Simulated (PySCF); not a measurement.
# C4H6 (1-butyne): r2SCAN/def2-SVP

Wanted: the energy of C4H6 (1-butyne). 

The results are computed with PySCF 2.14.0.

4 further runs of the same task are left out: 4 set aside as unsound or not needed.

**What was measured.**

From NIST CCCBDB, for the gas: dipole moment 0.78 D.

The runs below are set against these values where they give the same quantity.

### Step 1. The molecule

The species is C4H6 (10 atoms), meant as a singlet with charge 0. As SMILES, `C#CCC`. Geometry: relaxed at PBE0-D4/def2-TZVP.

Bond lengths: C1–C2 1.201 Å, C2–C3 1.453 Å, C3–C4 1.526 Å, C1–H5 1.064 Å, C3–H6 1.095 Å, C3–H7 1.095 Å, C4–H8 1.092 Å, C4–H9 1.091 Å, C4–H10 1.091 Å. Some angles: C1–C2–C3 178.8°, C2–C3–C4 112.8°, C2–C1–H5 179.7°, C2–C3–H6 108.8°, C2–C3–H7 108.8°, C4–C3–H6 110.0°, C4–C3–H7 110.0°, C3–C4–H8 110.4°, C3–C4–H9 110.8°, C3–C4–H10 110.8°.

### Step 2. The energy at r2SCAN/def2-SVP

File job.py:

```python
# C#CCC
from pyscf import gto, dft

mol = gto.M(
    atom=[
    ('C', (-0.710750, 1.680210, -1.381330)),
    ('C', (-0.058400, 0.889370, -0.756470)),
    ('C', (0.705410, -0.079680, 0.011620)),
    ('C', (-0.176980, -0.989860, 0.861700)),
    ('H', (-1.283760, 2.383410, -1.937480)),
    ('H', (1.308110, -0.680710, -0.677310)),
    ('H', (1.415170, 0.455960, 0.650710)),
    ('H', (0.435830, -1.700320, 1.420050)),
    ('H', (-0.763300, -0.406590, 1.573470)),
    ('H', (-0.871330, -1.551790, 0.235040)),
],
    charge=0,
    verbose=4,
    basis='def2-svp',
    max_memory=1860,
)

mf = dft.RKS(mol)
mf.xc = 'r2scan'
mf.conv_tol = 1e-05
mf.grids.level = 4
mf.kernel()

e_final = mf.e_tot
print('Final energy', e_final)
```

Command:

```console
$ OMP_NUM_THREADS=1 python job.py
```

The log of the run:

```text
PySCF version 2.14.0

[INPUT] num. atoms = 10
[INPUT] num. electrons = 30
[INPUT] charge = 0
[INPUT] spin (= nelec alpha-beta = 2S) = 0
[INPUT] symmetry False subgroup None
[INPUT] Mole.unit = angstrom
[INPUT] Symbol           X                Y                Z      unit          X                Y                Z       unit  Magmom
[INPUT]  1 C     -0.710750000000   1.680210000000  -1.381330000000 AA   -1.343122843035   3.175136731755  -2.610335387645 Bohr   0.0
[INPUT]  2 C     -0.058400000000   0.889370000000  -0.756470000000 AA   -0.110360005675   1.680665723404  -1.429521121450 Bohr   0.0
[INPUT]  3 C      0.705410000000  -0.079680000000   0.011620000000 AA    1.333031705529  -0.150573377605   0.021958617567 Bohr   0.0
[INPUT]  4 C     -0.176980000000  -0.989860000000   0.861700000000 AA   -0.334443729526  -1.870564301662   1.628377001538 Bohr   0.0
[INPUT]  5 H     -1.283760000000   2.383410000000  -1.937480000000 AA   -2.425954809672   4.503992142550  -3.661306571822 Bohr   0.0
[INPUT]  6 H      1.308110000000  -0.680710000000  -0.677310000000 AA    2.471969640805  -1.286355470253  -1.279930401429 Bohr   0.0
[INPUT]  7 H      1.415170000000   0.455960000000   0.650710000000 AA    2.674283719701   0.861639523757   1.229663686516 Bohr   0.0
[INPUT]  8 H      0.435830000000  -1.700320000000   1.420050000000 AA    0.823599336869  -3.213139124120   2.683505583189 Bohr   0.0
[INPUT]  9 H     -0.763300000000  -0.406590000000   1.573470000000 AA   -1.442427950881  -0.768343744987   2.973427365219 Bohr   0.0
[INPUT] 10 H     -0.871330000000  -1.551790000000   0.235040000000 AA   -1.646575064117  -2.932458102839   0.444161228318 Bohr   0.0

nuclear repulsion = 103.209979300697
number of shells = 42
number of NR pGTOs = 138
number of NR cGTOs = 86
basis = def2-svp
ecp = {}

******** <class 'pyscf.dft.rks.RKS'> ********
method = RKS
initial guess = minao
damping factor = 0
level_shift factor = 0
DIIS = <class 'pyscf.scf.diis.CDIIS'>
diis_start_cycle = 1
diis_space = 8
diis_damp = 0
SCF conv_tol = 1e-05
SCF conv_tol_grad = None
SCF max_cycles = 50
direct_scf = True
direct_scf_tol = 1e-13
XC library pyscf.dft.libxc version 7.0.0
    S. Lehtola, C. Steigemann, M. J.T. Oliveira, and M. A.L. Marques.,  SoftwareX 7, 1–5 (2018)
XC functionals = r2scan
    J. W. Furness, A. D. Kaplan, J. Ning, J. P. Perdew, and J. Sun.,  J. Phys. Chem. Lett. 11, 8208-8215 (2020)
    J. W. Furness, A. D. Kaplan, J. Ning, J. P. Perdew, and J. Sun.,  J. Phys. Chem. Lett. 11, 9248-9248 (2020)
    J. W. Furness, A. D. Kaplan, J. Ning, J. P. Perdew, and J. Sun.,  J. Phys. Chem. Lett. 11, 8208-8215 (2020)
    J. W. Furness, A. D. Kaplan, J. Ning, J. P. Perdew, and J. Sun.,  J. Phys. Chem. Lett. 11, 9248-9248 (2020)
radial grids:
    Treutler-Ahlrichs [JCP 102, 346 (1995); DOI:10.1063/1.469408] (M4) radial grids

becke partition: Becke, JCP 88, 2547 (1988); DOI:10.1063/1.454033
pruning grids: <function nwchem_prune>
grids dens level: 4
symmetrized grids: False
atomic radii adjust function: <function treutler_atomic_radii_adjust>
small_rho_cutoff = 0
Set gradient conv threshold to 0.00316228
Initial guess from minao.
tot grids = 208680
init E= -155.892968402646
  HOMO = -0.337043946143784  LUMO = -0.0501987068617091  gap/eV = 7.80546
cycle= 1 E= -155.696067009917  delta_E= 0.197  |g|= 0.41  |ddm|= 3.27
  HOMO = -0.168894809298208  LUMO = 0.0764331984709901  gap/eV = 6.67572
cycle= 2 E= -155.690531579537  delta_E= 0.00554  |g|= 0.437  |ddm|= 0.93
  HOMO = -0.240236897818094  LUMO = 0.0261292948582494  gap/eV = 7.24819
cycle= 3 E= -155.74450193996  delta_E= -0.054  |g|= 0.0392  |ddm|= 0.486
  HOMO = -0.243240094770253  LUMO = 0.0255090121171451  gap/eV = 7.31304
cycle= 4 E= -155.744796621025  delta_E= -0.000295  |g|= 0.0181  |ddm|= 0.0521
  HOMO = -0.241721871071799  LUMO = 0.0263131528817144  gap/eV = 7.29360
cycle= 5 E= -155.744848914621  delta_E= -5.23e-05  |g|= 0.0119  |ddm|= 0.0237
  HOMO = -0.241663943895935  LUMO = 0.0263741476208996  gap/eV = 7.29369
cycle= 6 E= -155.744885378613  delta_E= -3.65e-05  |g|= 0.00287  |ddm|= 0.0118
  HOMO = -0.242013758361213  LUMO = 0.0260848175378467  gap/eV = 7.29533
cycle= 7 E= -155.744887573846  delta_E= -2.2e-06  |g|= 0.000292  |ddm|= 0.00313
  HOMO = -0.242032319525803  LUMO = 0.0260577396350032  gap/eV = 7.29510
Extra cycle  E= -155.744887574674  delta_E= -8.27e-10  |g|= 0.000288  |ddm|= 0.000845
converged SCF energy = -155.744887574674
Final energy -155.74488757467384
```

Run time: 20 s. Hardware: 1 thread of Arm Neoverse V1, shared host; peak memory 0.47 GiB.

### Step 3. Summary of results

Level: r2SCAN/def2-SVP.

```
     quantity          value
 total energy  -155.74489 Eh
dipole moment         0.81 D
  HOMO energy       -6.59 eV
  LUMO energy        0.71 eV
HOMO–LUMO gap        7.30 eV
```

Mulliken charges run from -0.47 on C1 to +0.25 on C2; they depend strongly on the basis. The measured dipole moment is 0.78 D (NIST CCCBDB); the computed value is 0.03 D (4 %) too high.
